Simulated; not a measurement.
1T (CdI2-type) SnS2, treated with r²SCAN+rVV10 (plane waves, PAW).

Settings: plane-wave cutoff 560 eV, 12×12×6 k mesh (along the axes of the cell as run), Fermi–Dirac smearing 0.01 eV, scalar-relativistic PAW data made under PBE.

Properties against volume:

Shape and atoms are relaxed at each volume.

```tsv
V (Å³/atom)	P (GPa)	direct gap at Γ (eV)	smallest gap on the k mesh (eV)	c (Å)
22.156	1.28	2.268	1.600	5.778
22.617	0.56	2.314	1.689	5.870
23.079	0.00	2.372	1.759	5.966
23.540	-0.42	2.434	1.818	6.065
24.002	-0.75	2.506	1.864	6.168
```

The fundamental gap (1.76 eV at the equilibrium volume, with added k points) lies elsewhere than Γ–Γ.

Measured, for comparison: band gap 2.18 eV (temperature not stated, not corrected to a static lattice, indirect; as tabulated in Gonzalez and Oleynik (2016), arXiv:1609.04381).

Note: the bulk modulus comes from volumes at which shape and atoms were relaxed.

Spin–orbit coupling is not included.

The program is an electronic-structure code.
